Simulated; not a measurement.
# Property card for Mg₂Si

Mg2Si:
```cif
data_Mg2Si
_chemical_formula_sum 'Mg2 Si1'
_space_group_name_H-M_alt 'P 1'
_space_group_IT_number 1
_cell_length_a 4.50002
_cell_length_b 4.50002
_cell_length_c 4.50002
_cell_angle_alpha 60.000
_cell_angle_beta 60.000
_cell_angle_gamma 60.000
loop_
_space_group_symop_operation_xyz
  'x, y, z'
loop_
_atom_site_label
_atom_site_type_symbol
_atom_site_fract_x
_atom_site_fract_y
_atom_site_fract_z
_atom_site_occupancy
Mg1 Mg 0.25000 0.25000 0.25000 1
Mg2 Mg 0.75000 0.75000 0.75000 1
Si1 Si 0.00000 0.00000 0.00000 1
```

Space group Fm-3m (No. 225), fluorite or antifluorite type; conventional cell a = b = c = 6.364 Å, α = β = γ = 90.00°.

Method: plane-wave PAW PBE. Structure relaxed to zero pressure with the same functional. Other levels are named where they apply.

### Cell and energy

```json
{
 "volume_per_atom": "21.48 Å³",
 "density": "1.98 g/cm³",
 "Formation energy from the elements (no fitted shifts)": "-0.16 eV/atom"
}
```

### Electronic structure

```json
{
 "band_gap": "0.22 eV (indirect)",
 "valence_band_maximum": "at Γ",
 "conduction_band_minimum": "at X (3 equivalent valleys)",
 "smallest_direct_gap_on_the_standard_path": "1.84 eV"
}
```

Measured values beside these (the calculation is for a static lattice, so differences also hold thermal and zero-point effects unless the basis says static lattice):

```tsv
quantity	measured	PBE	basis and source
gap (eV)	0.77	0.22	indirect, Γ–X; temperature not stated; as given in Byungki Ryu, Sungjin Park, Eun-Ae Choi et al., Journal of the Korean Physical Society (2019), arXiv:1905.06140
ΔH_f (eV/atom)	-0.27	-0.16	room temperature; 298 K; as given in Amanda Wang, Ryan Kingsbury, Matthew McDermott et al., Scientific Reports (2021), doi:10.1038/s41598-021-94550-5
```

The cell was relaxed with PBE under the symmetry of its start. The references are the lowest solids computed at this level, not always the standard phases.

Potentials: the earlier of the program's two PAW sets.
